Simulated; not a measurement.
A calculation on 1T (CdI2-type) ZrS2 returned lattice constant a 3.674 Å, lattice parameter c 5.859 Å, equilibrium volume per atom 22.84 Å³/atom.

For reference: lattice constant a 3.662 Å (measured, temperature not stated, no zero-point or thermal correction; as tabulated in Björkman (2014), arXiv:1406.2436); lattice parameter c 5.805 Å (measured, temperature not stated, zero-point anharmonic expansion removed (computed with revB86b-DF2); no thermal correction; as tabulated in Björkman (2014), arXiv:1406.2436).

Problem. Which level of theory produced these numbers?
A. rVV10
B. r²SCAN+rVV10
C. PBEsol
D. HSE06-D3(BJ)

Solution. B, r²SCAN+rVV10

The others give: PBEsol 3.627 Å, 5.886 Å, 22.36 Å³/atom; rVV10 3.702 Å, 5.831 Å, 23.07 Å³/atom; HSE06-D3(BJ) 3.622 Å, 5.643 Å, 21.37 Å³/atom.

Unless a cell is named, each level is at its own relaxed cell (HSE06-D3(BJ) 21.37, PBEsol 22.36, r²SCAN+rVV10 22.83, rVV10 23.07 Å³/atom).

Caveats: the cell comes from a level without a dispersion term, which matters for the spacing of layers, chains or molecules (PBEsol). The program's density-functional and Hartree–Fock values are scalar-relativistic unless marked +SOC, with PAW data made under PBE.
